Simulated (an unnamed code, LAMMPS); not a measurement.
**LO(Γ) frequency of rock-salt NaF: levels of theory against measurement**

Reference value: 422 cm⁻¹ (measured, temperature not stated, not corrected to a static lattice; as tabulated in arXiv:2311.05107).

Put these levels in order of the LO(Γ) frequency that they give for rock-salt NaF, smallest first: PBE (unnamed code), PBEsol (unnamed code), ionic model joung2008 (rigid ions, set for SPC/E water, LAMMPS).

PBE (389 cm⁻¹), PBEsol (401 cm⁻¹), ionic model joung2008 (536 cm⁻¹)

Unless a cell is named, each level is at its own relaxed cell (ionic model joung2008 14.33, PBE 12.99, PBEsol 12.40 Å³/atom).

Differences against the reference: ionic model joung2008 +27 %, PBE -7.8 %, PBEsol -5.0 %.

The reference has no zero-point or thermal correction, while the calculations are for a static lattice, so the differences are not the levels' errors alone.  Rigid ions have no electronic screening (ε∞ = 1). Each level is taken at its own relaxed cell. The unnamed code's density-functional and Hartree–Fock values are scalar-relativistic unless marked +SOC, with PAW data made under PBE.

Empirical potentials (ionic model joung2008) are fitted to chosen data, which need not cover the solid at hand: agreement can be built in, and what lay outside the fit can be far off.

Differences are worked out from the printed values.
